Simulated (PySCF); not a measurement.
**One shape, several levels: AlH (SMILES [AlH])**

We compute a comparison of 6 runs (B2PLYP/aug-cc-pVDZ, PBE0/aug-cc-pVDZ, UPBE0/aug-cc-pVDZ, CCSDT(Q)/aug-cc-pVDZ, QCISD(T)/aug-cc-pVDZ, UCCSD(T)/aug-cc-pVDZ) of AlH. Input form: a Python script.

The calculation is run with PySCF 2.14.0.

## Step 1: The system as given

AlH has 2 atoms, charge 0, and is taken as a singlet. SMILES: `[AlH]`. The Al1–H2 distance was set to 2.904 Å, away from the relaxed value.

## Step 2: The energy at B2PLYP/aug-cc-pVDZ (run 1)

calc.py reads:

```python
from pyscf import gto, dft, mp

mol = gto.M(
    atom=[
    ('Al', (0.000000, 0.000000, -1.290730)),
    ('H', (0.000000, 0.000000, 1.613470)),
],
    verbose=3,
    basis='aug-cc-pvdz',
    spin=0,
    max_memory=1860,
    charge=0,
)

calc0 = dft.RKS(mol, xc='0.53*HF + 0.47*B88, 0.73*LYP')
calc0.grids.level = 5
calc0.conv_tol = 1e-10
calc0.kernel()
if not calc0.converged:
    calc0 = calc0.newton().run(calc0.mo_coeff, calc0.mo_occ)

pt = mp.MP2(calc0, frozen=5).run()
e_tot = calc0.e_tot + 0.27 * pt.e_corr
print('PT2 part  %.8f' % (0.27 * pt.e_corr))
print(f'total energy: {e_tot:.8f} hartree')
```

Run with:

```console
OMP_NUM_THREADS=1 python calc.py
```

Log:

```text
converged SCF energy = -242.756793565906
E(RMP2) = -242.83900902995  E_corr = -0.0822154640440883
E(SCS-RMP2) = -242.852324285958  E_corr = -0.0955307200524209
PT2 part  -0.02219818
total energy: -242.77899174 hartree
```

It took 1.4 s on 1 thread of Arm Neoverse V2, shared host; peak memory 0.21 GiB.

## Step 3: A single-point energy at PBE0/aug-cc-pVDZ (run 2)

run.py reads:

```python
from pyscf import gto, dft

mol = gto.M(
    atom='''
Al     0.000000     0.000000    -2.439126
H      0.000000     0.000000     3.049016
''',
    charge=0,
    basis='aug-cc-pvdz',
    unit='bohr',
    spin=0,
    max_memory=1860,
    verbose=4,
)

mf = dft.RKS(mol)
mf.xc = 'pbe0'
mf.conv_tol = 1e-10
mf.grids.level = 5
mf.kernel()
if not mf.converged:
    mf = mf.newton().run(mf.mo_coeff, mf.mo_occ)

etot = mf.e_tot
print('Final energy', etot)
```

Run with:

```console
OMP_NUM_THREADS=1 python run.py
```

Log:

```text
PySCF version 2.14.0

[INPUT] num. atoms = 2
[INPUT] num. electrons = 14
[INPUT] charge = 0
[INPUT] spin (= nelec alpha-beta = 2S) = 0
[INPUT] symmetry False subgroup None
[INPUT] Mole.unit = bohr
[INPUT] Symbol           X                Y                Z      unit          X                Y                Z       unit  Magmom
[INPUT]  1 Al     0.000000000000   0.000000000000  -1.290729893762 AA    0.000000000000   0.000000000000  -2.439126000000 Bohr   0.0
[INPUT]  2 H      0.000000000000   0.000000000000   1.613469782930 AA    0.000000000000   0.000000000000   3.049016000000 Bohr   0.0

nuclear repulsion = 2.36874337435147
number of shells = 13
number of NR pGTOs = 61
number of NR cGTOs = 36
basis = aug-cc-pvdz
ecp = {}

******** <class 'pyscf.dft.rks.RKS'> ********
method = RKS
initial guess = minao
damping factor = 0
level_shift factor = 0
DIIS = <class 'pyscf.scf.diis.CDIIS'>
diis_start_cycle = 1
diis_space = 8
diis_damp = 0
SCF conv_tol = 1e-10
SCF conv_tol_grad = None
SCF max_cycles = 50
direct_scf = True
direct_scf_tol = 1e-13
XC library pyscf.dft.libxc version 7.0.0
    S. Lehtola, C. Steigemann, M. J.T. Oliveira, and M. A.L. Marques.,  SoftwareX 7, 1–5 (2018)
XC functionals = pbe0
radial grids:
    Treutler-Ahlrichs [JCP 102, 346 (1995); DOI:10.1063/1.469408] (M4) radial grids

becke partition: Becke, JCP 88, 2547 (1988); DOI:10.1063/1.454033
pruning grids: <function nwchem_prune>
grids dens level: 5
symmetrized grids: False
atomic radii adjust function: <function treutler_atomic_radii_adjust>
small_rho_cutoff = 0
Set gradient conv threshold to 1e-05
Initial guess from minao.
tot grids = 66592
init E= -242.631137152299
  HOMO = -0.207231679050761  LUMO = -0.069188550168874  gap/eV = 3.75634
cycle= 1 E= -242.714593839778  delta_E= -0.0835  |g|= 0.25  |ddm|=  0.7
  HOMO = -0.14925524660542  LUMO = -0.143399309645612  gap/eV = 0.15935
cycle= 2 E= -242.516697318779  delta_E= 0.198  |g|= 0.417  |ddm|= 1.36
  HOMO = -0.183957171043124  LUMO = -0.087813273326335  gap/eV = 2.61621
cycle= 3 E= -242.778511294546  delta_E= -0.262  |g|= 0.0358  |ddm|= 0.998
  HOMO = -0.195169932295662  LUMO = -0.0948468299411524  gap/eV = 2.72993
cycle= 4 E= -242.779767468375  delta_E= -0.00126  |g|= 0.0114  |ddm|= 0.0866
  HOMO = -0.194567871560013  LUMO = -0.0951115396824652  gap/eV = 2.70634
cycle= 5 E= -242.779873244294  delta_E= -0.000106  |g|= 0.00306  |ddm|= 0.0183
  HOMO = -0.193704751108015  LUMO = -0.09490821160174  gap/eV = 2.68839
cycle= 6 E= -242.77988214039  delta_E= -8.9e-06  |g|= 0.000639  |ddm|= 0.00573
  HOMO = -0.193755089531548  LUMO = -0.0950721392556673  gap/eV = 2.68530
cycle= 7 E= -242.779882481523  delta_E= -3.41e-07  |g|= 0.000195  |ddm|= 0.000891
  HOMO = -0.193728199566148  LUMO = -0.0950912940208747  gap/eV = 2.68405
cycle= 8 E= -242.779882519389  delta_E= -3.79e-08  |g|= 1.9e-05  |ddm|= 0.000351
  HOMO = -0.193725066804034  LUMO = -0.095091699546275  gap/eV = 2.68395
cycle= 9 E= -242.779882519765  delta_E= -3.76e-10  |g|= 7.32e-07  |ddm|= 3.66e-05
  HOMO = -0.193725086810406  LUMO = -0.0950918356121077  gap/eV = 2.68395
cycle= 10 E= -242.779882519765  delta_E= -2.84e-13  |g|= 7.2e-08  |ddm|= 1.82e-06
  HOMO = -0.19372511878326  LUMO = -0.0950918166778772  gap/eV = 2.68395
Extra cycle  E= -242.779882519765  delta_E= -1.71e-13  |g|= 1.21e-07  |ddm|= 3.7e-07
converged SCF energy = -242.779882519765
Final energy -242.77988251976538
```

Run time: 1.5 s. Hardware: 1 thread of Arm Neoverse V2, shared host; peak memory 0.21 GiB.

## Step 4: The energy at UPBE0/aug-cc-pVDZ (run 3)

job.py reads:

```python
from pyscf import gto, dft

molecule = gto.M(
    atom='Al 0.000000 0.000000 -1.290730; H 0.000000 0.000000 1.613470',
    max_memory=1860,
    charge=0,
    basis='aug-cc-pvdz',
    verbose=3,
)

mf = dft.UKS(molecule)
mf.xc = 'pbe0'
mf.grids.level = 5
mf.conv_tol = 1e-10
mf.kernel()
if not mf.converged:
    mf = mf.newton().run(mf.mo_coeff, mf.mo_occ)
for _ in range(3):
    mo, _, stable, _ = mf.stability(return_status=True)
    if stable:
        break
    mf.kernel(mf.make_rdm1(mo, mf.mo_occ))

e_tot = mf.e_tot
print(f'total energy: {e_tot:.8f} hartree')
```

Run with:

```console
OMP_NUM_THREADS=1 python job.py
```

Log:

```text
converged SCF energy = -242.779882499687  <S^2> = 2.7716398e-09  2S+1 = 1
<class 'pyscf.dft.uks.UKS'> wavefunction has an internal instability
converged SCF energy = -242.780080331046  <S^2> = 0.11637487  2S+1 = 1.2105782
<class 'pyscf.dft.uks.UKS'> wavefunction is stable in the internal stability analysis
total energy: -242.78008033 hartree
```

Run time: 12 s. Hardware: 1 thread of Arm Neoverse V2, shared host; peak memory 0.29 GiB.

Runs 4 to 5 aren't shown in full; the table further down has their settings and results.

## Step 5: The energy at UCCSD(T)/aug-cc-pVDZ (run 6)

job.py reads:

```python
from pyscf import gto, scf, cc

molecule = gto.M(
    atom='''
Al     0.000000     0.000000    -2.439126
H      0.000000     0.000000     3.049016
''',
    verbose=4,
    basis='aug-cc-pvdz',
    spin=0,
    unit='bohr',
    max_memory=1860,
    charge=0,
)

mf = scf.UHF(molecule)
mf.conv_tol = 1e-10
mf.kernel()
if not mf.converged:
    mf = mf.newton().run(mf.mo_coeff, mf.mo_occ)
for _ in range(3):
    mo, _, stable, _ = mf.stability(return_status=True)
    if stable:
        break
    mf.kernel(mf.make_rdm1(mo, mf.mo_occ))

mycc = cc.CCSD(mf, frozen=5)
mycc.kernel()
e_t = mycc.ccsd_t()
e_final = mycc.e_tot + e_t
print('Final energy', e_final)
```

Run with:

```console
OMP_NUM_THREADS=1 python job.py
```

Log:

```text
PySCF version 2.14.0

[INPUT] num. atoms = 2
[INPUT] num. electrons = 14
[INPUT] charge = 0
[INPUT] spin (= nelec alpha-beta = 2S) = 0
[INPUT] symmetry False subgroup None
[INPUT] Mole.unit = bohr
[INPUT] Symbol           X                Y                Z      unit          X                Y                Z       unit  Magmom
[INPUT]  1 Al     0.000000000000   0.000000000000  -1.290729893762 AA    0.000000000000   0.000000000000  -2.439126000000 Bohr   0.0
[INPUT]  2 H      0.000000000000   0.000000000000   1.613469782930 AA    0.000000000000   0.000000000000   3.049016000000 Bohr   0.0

nuclear repulsion = 2.36874337435147
number of shells = 13
number of NR pGTOs = 61
number of NR cGTOs = 36
basis = aug-cc-pvdz
ecp = {}

[... 65 lines left out ...]
converged SCF energy = -242.370680479144  <S^2> = 8.8067331e-11  2S+1 = 1
[... 72 lines left out ...]
converged SCF energy = -242.385067278775  <S^2> = 0.69088245  2S+1 = 1.9399819
[... 14 lines left out ...]
Init t2, MP2 energy = -0.0387773668792793
[... 21 lines left out ...]
UCCSD converged
[... 2 lines left out ...]
Final energy -242.4602975312155
```

Run time: 1.3 s. Hardware: 1 thread of Arm Neoverse V2, shared host; peak memory 0.16 GiB.

## Step 6: All runs side by side

| run | level | frozen core orbitals | follow instability | integration grid | energy (Eh) | dipole moment (D) of the reference | HOMO energy (eV) | LUMO energy (eV) | wall time |
| --- | --- | --- | --- | --- | --- | --- | --- | --- | --- |
| 1 | B2PLYP/aug-cc-pVDZ | 5 | – | 5 | -242.778992 | 5.58 | -5.89 | -1.64 | 1.4 s |
| 2 | PBE0/aug-cc-pVDZ | – | – | 5 | -242.779883 | 4.94 | -5.27 | -2.59 | 1.5 s |
| 3 | UPBE0/aug-cc-pVDZ | – | yes | 5 | -242.780080 | 4.58 | -5.01 | -2.57 | 12 s |
| 4 | CCSDT(Q)/aug-cc-pVDZ | 5 | – | – | -242.462646 | 6.15 | -7.11 | -0.26 | 2.4 s |
| 5 | QCISD(T)/aug-cc-pVDZ | 5 | – | – | -242.461817 | 6.15 | -7.11 | -0.26 | 0.66 s |
| 6 | UCCSD(T)/aug-cc-pVDZ | 5 | yes | – | -242.460298 | 2.04 | -6.28 | 0.12 | 1.3 s |

## Step 7: What came out

```
                                          quantity          value
                               run 6: total energy  -242.46030 Eh
       run 6: dipole moment (Hartree–Fock density)         2.04 D
        run 6: HOMO energy (Hartree–Fock orbitals)       -6.28 eV
        run 6: LUMO energy (Hartree–Fock orbitals)        0.12 eV
      run 6: HOMO–LUMO gap (Hartree–Fock orbitals)        6.41 eV
run 6: correlation energy (5 core orbitals frozen)      -75.2 mEh
                             run 6: (T) correction      -2.88 mEh
          run 6: ⟨S²⟩ of the reference determinant          0.691
                              run 6: T1 diagnostic          0.143
```

What this shows: Among the runs that give it from their own density at one geometry, the dipole moment runs from 4.58 D (UPBE0/aug-cc-pVDZ) to 5.58 D (B2PLYP/aug-cc-pVDZ). A double hybrid's value is that of its SCF part. Totals of different functionals can't be ranked against each other. In runs 4, 5, 6 the T1 diagnostic is large, so a single reference may not serve. Spin contamination of the reference: run 6 ⟨S²⟩ = 0.69, run 3 ⟨S²⟩ = 0.12. All runs together took 20 s, the longest 12 s.
